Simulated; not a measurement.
Formation enthalpy of some silicides

Method: revPBE in the unnamed code (PAW). References are measured values at room or unstated temperature, uncorrected unless marked, so that the deviations hold thermal and zero-point effects besides the level's error.

Values in eV/atom.

| solid | reference | revPBE | deviation (eV/atom) |
|---|---|---|---|
| antifluorite Mg₂Si | -0.269 | -0.157 | +0.112 |
| B20 (FeSi-type) FeSi | -0.400 | -0.462 | -0.062 |
| B20 (FeSi-type) RuSi | -0.602 | -0.620 | -0.018 |
| C11b WSi₂ | -0.283 | -0.314 | -0.031 |
| fluorite CoSi₂ | -0.362 | -0.431 | -0.069 |
| B20 (FeSi-type) CoSi | -0.511 | -0.565 | -0.054 |
| A15 V₃Si (cubic form, which distorts at low temperature) | -0.481 | -0.454 | +0.027 |
| ZrSi₂ (Cmcm, No. 63) | -0.625 | -0.639 | -0.014 |
| A15 Mo₃Si | -0.324 | -0.311 | +0.013 |
| C11b MoSi₂ | -0.496 | -0.472 | +0.024 |

Over these 10 solids the mean deviation is -0.007 eV/atom, the mean absolute deviation 0.042 eV/atom (median 0.029 eV/atom), and the worst case antifluorite Mg2Si at +0.112 eV/atom; the value is too low in 6 of 10 cases.

Spin–orbit coupling is left out, also for the solids with elements from indium on (C11b WSi2); its size isn't shown.

Formation is from the elements' reference phases, gases as molecules.

Differences are worked out from the printed values.

Each level is taken at its own relaxed cell. Caveats: symmetry holds this phase in the static calculation, where it need not be a minimum (A15 V3Si); the relaxation could not lower the start's symmetry, so the cell can be a saddle point above a distorted one (ZrSi2). The unnamed code's density-functional and Hartree–Fock values are scalar-relativistic unless marked +SOC, with PAW data made under PBE.

The unnamed code's runs of these silicides have no spin polarisation; the reference elements Fe (bcc) and Co (hcp) are ferromagnetic.

Not in this set, of the silicides and borides with a reference value in our tables and a result at some level: 46 for no value at revPBE (not run, a failed fit, an unstable or unbound cell, or a value held back for tests); 17 for a reference of another kind, counted apart. These can be a level's best or worst cases. At least 8 more with a reference value are held back for tests. Solids without a released value at any level aren't counted. Sums of energies from LAMMPS, tight-binding programs and other DFT programs aren't taken. Layered and molecular crystals are counted apart.

References as tabulated in Wang et al. (2021), doi:10.1038/s41598-021-94550-5; the CRC Handbook.

The unnamed code is a first-principles code.
